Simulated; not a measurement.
# CHSi (doublet): correlated methods under varied settings at distance Si1–C2 = 3.680 Å

Aim: run CHSi (doublet) at one geometry under a spread of methods and options, and see what each costs and gives.

Computed with an electronic-structure code, Gaussian basis. Level: the settings change from run to run.

26 further runs of the same task are left out: 6 for a known fault of the program, 3 for a mislabelled method, 12 that didn't finish, 5 set aside as unsound or not needed.

### 1 What is computed

The geometry derives from a PBE0/def2-TZVP stationary point (not a proven minimum). One bond is set to the value named and the two fragments are kept rigid.

3 atoms, charge 0, spin multiplicity 2.

Atoms are counted from 1 here; the program's logs count them from 0.

Bond lengths: C2–H3 1.079 Å.

As a file:

```xyz
3
charge 0, multiplicity 2
Si    0.0000    0.0000    2.8131
C     0.0000    0.0000   -0.8669
H     0.0000    0.0000   -1.9463
```

### 2 NEVPT4(SD)(1,3)/def2-SVP

in.yaml reads:

```yaml
crystal:
  periodic: [false, false, false]
  atoms:
    - {symbol: Si, position_ang: [0.000000, 0.000000, 2.813141]}
    - {symbol: C, position_ang: [0.000000, 0.000000, -0.866859]}
    - {symbol: H, position_ang: [0.000000, 0.000000, -1.946282]}
basis:
  gaussian: {orbitals: def2-SVP}
magnetization: {spin_polarized: false, initial_magnetization: 1}
correlation: {method: fic_nevpt4_sd, electrons: valence, active_space: {window: {electrons: 1, orbitals: 3}, states: [{multiplicity: 2, weights: [1, 1]}], root: 0}}
```

The run is started by

```sh
> dft run in.yaml --threads 1 --pin off --events-out ev --progress --plain --max-ram 2393MiB
```

The program printed (excerpt; [...] marks lines left out):

```text
Functional definition: HF
  name "HF"
  cite "Fock, Z. Phys. 61, 126 (1930) doi:10.1007/BF01340294"
  parent pbe
[...]
569 factors; integrals over basis functions are off by at most 1.3e-7 eV
[...]
mean field -8896.08199187 eV, -326.9249832203 hartree, gradient 1.0e-6 eV, S^2 0.750000; 16 other end points of the search recorded, 0 dependent functions left out
reference -8896.08199187 eV, -326.9249832203 hartree; 11, 10 occupied and 26, 27 virtual orbitals, 569 factors
state -8896.08110042 eV, -326.9249504601 hartree
state -8896.04214719 eV, -326.9235189555 hartree
state -8896.08110042 eV, -326.9249504601 hartree; corrected -8900.89292665 eV, -327.1017818127 hartree
state -8896.04214719 eV, -326.9235189555 hartree; corrected -8900.85316885 eV, -327.1003207403 hartree
state -8893.80041860 eV, -326.8411369493 hartree
state -8893.55613552 eV, -326.8321597115 hartree
state -8893.80041860 eV, -326.8411369493 hartree; corrected -8901.18874882 eV, -327.1126530768 hartree
state -8893.55613552 eV, -326.8321597115 hartree; corrected -8900.93495272 eV, -327.1033262420 hartree
state -8893.80041860 eV, -326.8411369493 hartree; corrected -8901.18874882 eV, -327.1126530768 hartree
state -8893.55613552 eV, -326.8321597115 hartree; corrected -8900.93495272 eV, -327.1033262420 hartree
the orbitals are reached from a further start. From the first start the search ends at -8896.06162381 eV, -326.9242347078 hartree
WARN: 1 active orbitals are nearly empty or full. The corrections depend on them more than the energy does, and are more stable in an active space without them
WARN: the results are in doubt because another end's mean lies 2.383 eV lower, and its corrected mean 0.189 eV higher
Total energy: -8901.18874882 eV, -327.1126530768 hartree
In doubt: another end's mean lies 2.383 eV lower, and its corrected mean 0.189 eV higher
```

Run time: 4.9 s. Hardware: 1 thread of Arm Neoverse N1, shared host.

From the report: 3 determinants; active occupations (of the averaged states) 0.50, 0.50, 0.00. The program marks this result as in doubt; its last lines say why.

### 3 NEVPT4(SD)(3,2)/cc-pVDZ

in.yaml reads:

```yaml
crystal:
  periodic: [false, false, false]
  atoms:
    - {symbol: Si, position_ang: [0.000000, 0.000000, 2.813141]}
    - {symbol: C, position_ang: [0.000000, 0.000000, -0.866859]}
    - {symbol: H, position_ang: [0.000000, 0.000000, -1.946282]}
basis:
  gaussian: {orbitals: cc-pVDZ}
magnetization: {spin_polarized: false, initial_magnetization: 1}
correlation: {method: fic_nevpt4_sd, electrons: outside_noble_gas, active_space: {window: {electrons: 3, orbitals: 2}, states: [{multiplicity: 2, weights: [1, 1]}], root: 1}}
scf: {lower_state_search: light}
```

Launched as before.

The program printed (excerpt; [...] marks lines left out):

```text
Functional definition: HF
  name "HF"
  cite "Fock, Z. Phys. 61, 126 (1930) doi:10.1007/BF01340294"
  parent pbe
[...]
644 factors; integrals over basis functions are off by at most 2.2e-7 eV
[...]
mean field -8899.76844355 eV, -327.0604578208 hartree, gradient 1.3e-6 eV, S^2 0.750000; 16 other end points of the search recorded, 0 dependent functions left out
reference -8899.76844355 eV, -327.0604578208 hartree; 11, 10 occupied and 26, 27 virtual orbitals, 644 factors
state -8899.72345088 eV, -327.0588043707 hartree
state -8896.15123806 eV, -326.9275279707 hartree
state -8899.72345088 eV, -327.0588043707 hartree; corrected -8904.77228674 eV, -327.2443456664 hartree
state -8896.15123806 eV, -326.9275279707 hartree; corrected -8901.16958187 eV, -327.1119487044 hartree
state -8898.58265803 eV, -327.0168810068 hartree
state -8896.39463758 eV, -326.9364727382 hartree
state -8898.58265803 eV, -327.0168810068 hartree; corrected -8904.90569632 eV, -327.2492483780 hartree
state -8896.39463758 eV, -326.9364727382 hartree; corrected -8982.21836996 eV, -330.0904367296 hartree
state -8899.72345088 eV, -327.0588043707 hartree; corrected -8904.77228674 eV, -327.2443456664 hartree
state -8896.15123806 eV, -326.9275279707 hartree; corrected -8901.16958187 eV, -327.1119487044 hartree
[...]
Total energy: -8901.16958187 eV, -327.1119487044 hartree
```

It took 6 s on 1 thread of Arm Neoverse N1, shared host.

From the report: 1 determinant; active occupations (of the averaged states) 1.50, 1.50.

### 4 CCSD on UHF/cc-pVDZ

in.yaml reads:

```yaml
crystal:
  periodic: [false, false, false]
  atoms:
    - {symbol: Si, position_ang: [0.000000, 0.000000, 2.813141]}
    - {symbol: C, position_ang: [0.000000, 0.000000, -0.866859]}
    - {symbol: H, position_ang: [0.000000, 0.000000, -1.946282]}
basis:
  gaussian: {orbitals: cc-pVDZ}
magnetization: {spin_polarized: true, initial_magnetization: 1}
correlation: {method: ccsd, electrons: outside_noble_gas}
accuracy: high
output: {forces: true}
```

Same command.

The program printed (excerpt; [...] marks lines left out):

```text
Functional definition: HF
  name "HF"
  cite "Fock, Z. Phys. 61, 126 (1930) doi:10.1007/BF01340294"
  parent pbe
[...]
685 factors; integrals over basis functions are off by at most 3.1e-9 eV
[...]
mean field -8901.74820381 eV, -327.1332126684 hartree, gradient 6.6e-8 eV, S^2 2.724049; 35 other end points of the search recorded, 0 dependent functions left out
determinant -8901.74820381 eV, -327.1332126684 hartree, with singles and doubles -8905.63800273 eV, -327.2761601419 hartree
determinant -8901.68465699 eV, -327.1308773657 hartree, with singles and doubles -8905.52896863 eV, -327.2721532127 hartree
determinant -8901.63488181 eV, -327.1290481618 hartree, with singles and doubles -8906.09801819 eV, -327.2930653983 hartree
determinant -8901.56853566 eV, -327.1266099858 hartree, with singles and doubles -8906.15137036 eV, -327.2950260545 hartree
[...]
determinant -8901.21174909 eV, -327.1134983212 hartree, with singles and doubles -8905.78862913 eV, -327.2816955601 hartree
6 core orbitals not correlated: weight in the atoms' cores, before any rotation towards them, 1.000 or more for the frozen orbitals, at most 0.000 for the correlated occupied ones
reference -8901.56853566 eV, -327.1266099858 hartree; 5, 4 occupied and 26, 27 virtual orbitals, 685 factors
second order -3.38496880 eV of doubles, -0.00000000 eV of singles
cycle   1  -4.58219619 eV  change    4.3e-6 eV  update   6.3e-6
[...]
cycle  23  -4.58219348 eV  change  -3.6e-10 eV  update   1.1e-9
[...]
Total energy: -8906.15072914 eV, -327.2950024903 hartree
Atom 0 at     0.000000     0.000000     2.813141 Å, force    -0.000000    -0.000000    -0.169681 eV/Å
Atom 1 at     0.000000     0.000000    -0.866859 Å, force     0.000000     0.000000     2.134671 eV/Å
Atom 2 at     0.000000     0.000000    -1.946282 Å, force    -0.000000    -0.000000    -1.964990 eV/Å
Dipole moment:    -0.000000    -0.000000    -0.409916 e Å
```

Run time: 35 s. Hardware: 1 thread of Arm Neoverse N1, shared host.

From the report: ⟨S²⟩ of the determinant 1.768 (pure doublet: 0.75); correlation -4.5822 eV; T1 0.011; largest double amplitude 0.10. The determinant is far from a pure spin state, so its energy mixes those of several spin states (harmless only where they are near-degenerate, as at dissociation).

### 5 BCCD on UHF/6-31G

in.yaml, as its differences from that of step 4:

```diff
@@ -7,6 +7,4 @@
 basis:
-  gaussian: {orbitals: cc-pVDZ}
+  gaussian: {orbitals: 6-31G}
 magnetization: {spin_polarized: true, initial_magnetization: 1}
-correlation: {method: ccsd, electrons: outside_noble_gas}
-accuracy: high
-output: {forces: true}
+correlation: {method: bccd, electrons: all, diis_vectors: 12}
```

The command is unchanged.

The program printed (excerpt; [...] marks lines left out):

```text
Functional definition: HF
  name "HF"
  cite "Fock, Z. Phys. 61, 126 (1930) doi:10.1007/BF01340294"
  parent pbe
[...]
299 factors; integrals over basis functions are off by at most 3.1e-4 eV
[...]
mean field -8900.88497279 eV, -327.1014895135 hartree, gradient 2.2e-6 eV, S^2 2.714814; 30 other end points of the search recorded, 0 dependent functions left out
determinant -8900.88497279 eV, -327.1014895135 hartree, with singles and doubles -8902.84999028 eV, -327.1737025744 hartree
determinant -8900.83204354 eV, -327.0995443996 hartree, with singles and doubles -8902.74788737 eV, -327.1699503617 hartree
determinant -8900.49408826 eV, -327.0871247721 hartree, with singles and doubles -8902.89707061 eV, -327.1754327444 hartree
determinant -8900.43547613 eV, -327.0849708160 hartree, with singles and doubles -8902.92354392 eV, -327.1764056206 hartree
[...]
determinant -8899.74286098 eV, -327.0595176787 hartree, with singles and doubles -8902.54303439 eV, -327.1624221534 hartree
determinant -8899.65192074 eV, -327.0561756866 hartree, with singles and doubles -8902.56331810 eV, -327.1631675662 hartree
determinant -8899.63841104 eV, -327.0556792140 hartree, with singles and doubles -8902.54773176 eV, -327.1625947786 hartree
determinant -8899.62635754 eV, -327.0552362562 hartree, with singles and doubles -8902.55881855 eV, -327.1630022106 hartree
determinant -8899.60660586 eV, -327.0545103952 hartree, with singles and doubles -8902.54042930 eV, -327.1623264181 hartree
reference -8900.43547613 eV, -327.0849708160 hartree; 11, 10 occupied and 13, 14 virtual orbitals, 299 factors
second order -1.74396146 eV of doubles, -0.00000000 eV of singles
cycle   1  -2.48754065 eV  change    3.7e-4 eV  update   1.4e-3
[...]
cycle   7  -2.48696437 eV  change    1.0e-6 eV  update   1.8e-5
Total energy: -8902.92244050 eV, -327.1763650708 hartree
```

Wall time 28 s (1 thread of Arm Neoverse N1, shared host).

From the report: ⟨S²⟩ of the determinant 1.754 (pure doublet: 0.75); correlation -2.4870 eV; largest double amplitude 0.10. The determinant is far from a pure spin state, so its energy mixes those of several spin states (harmless only where they are near-degenerate, as at dissociation).

### 6 BCCD on ROHF/aug-cc-pVDZ

in.yaml reads:

```yaml
crystal:
  periodic: [false, false, false]
  atoms:
    - {symbol: Si, position_ang: [0.000000, 0.000000, 2.813141]}
    - {symbol: C, position_ang: [0.000000, 0.000000, -0.866859]}
    - {symbol: H, position_ang: [0.000000, 0.000000, -1.946282]}
basis:
  gaussian: {orbitals: aug-cc-pVDZ}
magnetization: {spin_polarized: false, initial_magnetization: 1}
correlation: {method: bccd, electrons: outside_noble_gas}
output: {forces: true}
```

Same command.

The program printed (excerpt; [...] marks lines left out):

```text
Functional definition: HF
  name "HF"
  cite "Fock, Z. Phys. 61, 126 (1930) doi:10.1007/BF01340294"
  parent pbe
[...]
605 factors; integrals over basis functions are off by at most 5.3e-4 eV
[...]
mean field -8899.90052964 eV, -327.0653118950 hartree, gradient 8.6e-6 eV, S^2 0.750000; 24 other end points of the search recorded, 0 dependent functions left out
[...]
determinant -8899.90052964 eV, -327.0653118950 hartree, with singles and doubles -8905.34036994 eV, -327.2652223388 hartree
determinant -8899.85610526 eV, -327.0636793290 hartree, with singles and doubles -8905.31584688 eV, -327.2643211328 hartree
determinant -8899.42905385 eV, -327.0479854795 hartree, with singles and doubles -8905.04339480 eV, -327.2543087035 hartree
determinant -8897.91900708 eV, -326.9924922841 hartree, with singles and doubles -8905.03157891 eV, -327.2538744776 hartree
[...]
unrestricted determinant -8901.79580996 eV, -327.1349621621 hartree, S^2 2.7249
6 core orbitals not correlated: weight in the atoms' cores, before any rotation towards them, 1.000 or more for the frozen orbitals, at most 0.000 for the correlated occupied ones
reference -8897.91900708 eV, -326.9924922841 hartree; 5, 4 occupied and 48, 49 virtual orbitals, 605 factors
second order -5.85361948 eV of doubles, -0.07326068 eV of singles
cycle   1  -9.17250071 eV  change   -7.1e-1 eV  update   1.6e-1
[...]
cycle  35  -8.49661301 eV  change   -1.8e-8 eV  update   5.4e-8
WARN: these amplitudes may be one of several solutions (largest doubles amplitude 0.06, level shift 4.75 eV)
[...]
Total energy: -8906.41562009 eV, -327.3047370530 hartree
Atom 0 at     0.000000     0.000000     2.813141 Å, force    -0.000000    -0.000000    -0.168803 eV/Å
Atom 1 at     0.000000     0.000000    -0.866859 Å, force     0.000000     0.000000     2.020190 eV/Å
Atom 2 at     0.000000     0.000000    -1.946282 Å, force    -0.000000    -0.000000    -1.851387 eV/Å
Dipole moment:    -0.000000    -0.000000    -0.397741 e Å
```

Run time: 74 s. Hardware: 1 thread of Arm Neoverse N1, shared host; peak memory 0.36 GiB.

From the report: correlation -8.4966 eV; largest double amplitude 0.06. The report flags that the cluster equations may have other roots.

### 7 All runs side by side

 † marks a result that the program doubts.

| level | correlated | functions | energy (eV) | time |
| --- | --- | --- | --- | --- |
| NEVPT4(SD)(1,3)/def2-SVP (lowest root of an average) † | valence | 37 | -8901.1887 | 4.9 s |
| NEVPT4(SD)(3,2)/cc-pVDZ (excited root 1 of an average) | outside noble gas | 37 | -8901.1696 | 6 s |
| CCSD on UHF/cc-pVDZ | outside noble gas | 37 | -8906.1507 | 35 s |
| BCCD on UHF/6-31G | all | 24 | -8902.9224 | 28 s |
| BCCD on ROHF/aug-cc-pVDZ † | outside noble gas | 59 | -8906.4156 | 74 s |

### 8 Summary of results

```
quantity                                                          value
    runs                                                              5
quickest  NEVPT4(SD)(1,3)/def2-SVP (lowest root of an average) †, 4.9 s
 slowest                               BCCD on ROHF/aug-cc-pVDZ †, 74 s
```

Total energies in different bases, with other cores or another treatment of relativity can't be set against each other. BCCD on ROHF/aug-cc-pVDZ † took 15 times as long as NEVPT4(SD)(1,3)/def2-SVP (lowest root of an average) †; the jobs differ in more than the method.
